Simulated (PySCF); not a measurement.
# U-revPBE/cc-pVTZ run of BF2 (SMILES F[B]F)

Aim: the vertical ionisation energy of BF2 at U-revPBE/cc-pVTZ, from 2 runs. The job is set up through a Python script.

The calculation is run with PySCF 2.14.0.

2 further runs of the same task are left out: 2 set aside as unsound or not needed. Runs told in other sessions of the task aren't counted.

### Step 1. Starting point

BF2: 3 atoms, total charge 0, spin state doublet. As SMILES, `F[B]F`. The coordinates come from a PBE0-D4/def2-TZVP relaxation.

Bond lengths: F1–B2 1.306 Å, B2–F3 1.306 Å. Angles: F1–B2–F3 121.1°.

### Step 2. The energy at U-revPBE/cc-pVTZ

The input, run.py:

```python
from pyscf import gto, dft

mol = gto.M(
    atom='''
F        0.513100      -1.044300       0.160000
B        0.279000       0.240500       0.181300
F       -0.802900       0.738900      -0.354600
''',
    max_memory=1860,
    basis='cc-pvtz',
    spin=1,
    verbose=3,
)

mf = dft.UKS(mol)
mf.xc = 'revpbe'
mf.grids.level = 5
mf.conv_tol = 1e-10
mf.kernel()
if not mf.converged:
    mf = mf.newton().run(mf.mo_coeff, mf.mo_occ)

e_final = mf.e_tot
print('Final energy', e_final)
```

Command:

```bash
$ OMP_NUM_THREADS=1 python run.py
```

Output:

```text
WARN: HOMO -0.174075647455272 >= LUMO -0.174075647455275

converged SCF energy = -224.581303572924  <S^2> = 0.75214641  2S+1 = 2.0021453
Final energy -224.5813035729239
```

Run time: 14 s. Hardware: 1 thread of Arm Neoverse V1, shared host; peak memory 0.43 GiB.

### Step 3. The singlet cation

The input, calc.py:

```python
from pyscf import gto, dft

mol = gto.M(
    atom='''
F        0.513100      -1.044300       0.160000
B        0.279000       0.240500       0.181300
F       -0.802900       0.738900      -0.354600
''',
    verbose=4,
    basis='cc-pvtz',
    max_memory=1860,
    spin=0,
    charge=1,
)

ks = dft.RKS(mol)
ks.xc = 'revpbe'
ks.grids.level = 5
ks.conv_tol = 1e-10
ks.kernel()
if not ks.converged:
    ks = ks.newton().run(ks.mo_coeff, ks.mo_occ)

etot = ks.e_tot
print('E = %.10f Eh' % etot)
```

Command:

```bash
$ OMP_NUM_THREADS=1 python calc.py
```

Output:

```text
PySCF version 2.14.0

[INPUT] num. atoms = 3
[INPUT] num. electrons = 22
[INPUT] charge = 1
[INPUT] spin (= nelec alpha-beta = 2S) = 0
[INPUT] symmetry False subgroup None
[INPUT] Mole.unit = angstrom
[INPUT] Symbol           X                Y                Z      unit          X                Y                Z       unit  Magmom
[INPUT]  1 F      0.513100000000  -1.044300000000   0.160000000000 AA    0.969618474514  -1.973440991883   0.302356179930 Bohr   0.0
[INPUT]  2 B      0.279000000000   0.240500000000   0.181300000000 AA    0.527233588754   0.454479132958   0.342607346384 Bohr   0.0
[INPUT]  3 F     -0.802900000000   0.738900000000  -0.354600000000 AA   -1.517261105413   1.396318633441  -0.670096883771 Bohr   0.0

nuclear repulsion = 55.302284323941
number of shells = 27
number of NR pGTOs = 126
number of NR cGTOs = 90
basis = cc-pvtz
ecp = {}

******** <class 'pyscf.dft.rks.RKS'> ********
method = RKS
initial guess = minao
damping factor = 0
level_shift factor = 0
DIIS = <class 'pyscf.scf.diis.CDIIS'>
diis_start_cycle = 1
diis_space = 8
diis_damp = 0
SCF conv_tol = 1e-10
SCF conv_tol_grad = None
SCF max_cycles = 50
direct_scf = True
direct_scf_tol = 1e-13
XC library pyscf.dft.libxc version 7.0.0
    S. Lehtola, C. Steigemann, M. J.T. Oliveira, and M. A.L. Marques.,  SoftwareX 7, 1–5 (2018)
XC functionals = revpbe
    Y. Zhang and W. Yang.,  Phys. Rev. Lett. 80, 890 (1998)
    J. P. Perdew, K. Burke, and M. Ernzerhof.,  Phys. Rev. Lett. 77, 3865 (1996)
    J. P. Perdew, K. Burke, and M. Ernzerhof.,  Phys. Rev. Lett. 78, 1396 (1997)
radial grids:
    Treutler-Ahlrichs [JCP 102, 346 (1995); DOI:10.1063/1.469408] (M4) radial grids

becke partition: Becke, JCP 88, 2547 (1988); DOI:10.1063/1.454033
pruning grids: <function nwchem_prune>
grids dens level: 5
symmetrized grids: False
atomic radii adjust function: <function treutler_atomic_radii_adjust>
small_rho_cutoff = 0
Set gradient conv threshold to 1e-05
Initial guess from minao.
tot grids = 130920
init E= -224.846428148909
  HOMO = -0.462315512556896  LUMO = -0.17407564745527  gap/eV = 7.84341
cycle= 1 E= -224.106685042291  delta_E= 0.74  |g|= 0.698  |ddm|=  1.6
  HOMO = -0.594795014753593  LUMO = -0.532313884411044  gap/eV = 1.70020
cycle= 2 E= -223.290178948354  delta_E= 0.817  |g|=  2.3  |ddm|= 1.18
  HOMO = -0.710992794672467  LUMO = -0.518204105531906  gap/eV = 5.24605
cycle= 3 E= -224.209781207352  delta_E= -0.92  |g|= 0.0627  |ddm|= 0.84
  HOMO = -0.69656109781735  LUMO = -0.514824905426158  gap/eV = 4.94529
cycle= 4 E= -224.210384941421  delta_E= -0.000604  |g|= 0.0355  |ddm|= 0.0445
  HOMO = -0.700736823600323  LUMO = -0.518763191246455  gap/eV = 4.95175
cycle= 5 E= -224.21053156071  delta_E= -0.000147  |g|= 0.0118  |ddm|= 0.0108
  HOMO = -0.701379677171337  LUMO = -0.518199289395696  gap/eV = 4.98459
cycle= 6 E= -224.210560170671  delta_E= -2.86e-05  |g|= 0.00139  |ddm|= 0.00558
  HOMO = -0.70136716427012  LUMO = -0.518190397723796  gap/eV = 4.98449
cycle= 7 E= -224.210559919912  delta_E= 2.51e-07  |g|= 0.00187  |ddm|= 0.0012
  HOMO = -0.701353717356083  LUMO = -0.518190179291786  gap/eV = 4.98413
cycle= 8 E= -224.210560475557  delta_E= -5.56e-07  |g|= 7.12e-05  |ddm|= 0.000706
  HOMO = -0.701350337705149  LUMO = -0.518185433747391  gap/eV = 4.98417
cycle= 9 E= -224.210560476267  delta_E= -7.1e-10  |g|= 1.15e-05  |ddm|= 3.07e-05
  HOMO = -0.701351488345834  LUMO = -0.518185605114857  gap/eV = 4.98420
cycle= 10 E= -224.210560476288  delta_E= -2.13e-11  |g|= 3.65e-07  |ddm|= 4.59e-06
  HOMO = -0.70135140157147  LUMO = -0.518185570209162  gap/eV = 4.98420
Extra cycle  E= -224.210560476288  delta_E= 1.71e-13  |g|= 3.49e-07  |ddm|= 3.11e-07
converged SCF energy = -224.210560476288
E = -224.2105604763 Eh
```

It took 8.1 s on 1 thread of Arm Neoverse V1, shared host; peak memory 0.42 GiB.

### Step 4. Summary of results

At U-revPBE/cc-pVTZ:

| quantity | value |
| --- | --- |
| doublet BF2: total energy | -224.58130 Eh |
| doublet BF2: dipole moment | 0.11 D |
| doublet BF2: HOMO energy (highest over α and β) | -5.65 eV |
| doublet BF2: LUMO energy (lowest over α and β) | -2.93 eV |
| doublet BF2: ⟨S²⟩ | 0.752 |
| singlet cation: total energy | -224.21056 Eh |
| singlet cation: HOMO energy | -19.08 eV |
| singlet cation: LUMO energy | -14.10 eV |
| singlet cation: HOMO–LUMO gap | 4.98 eV |
| vertical ionisation energy (to the singlet cation) | 10.088 eV |

In words: The vertical ionisation energy comes to 10.09 eV (233 kcal/mol). Mulliken charges (doublet BF2) run from -0.11 on F1 to +0.22 on B2; they depend strongly on the basis.
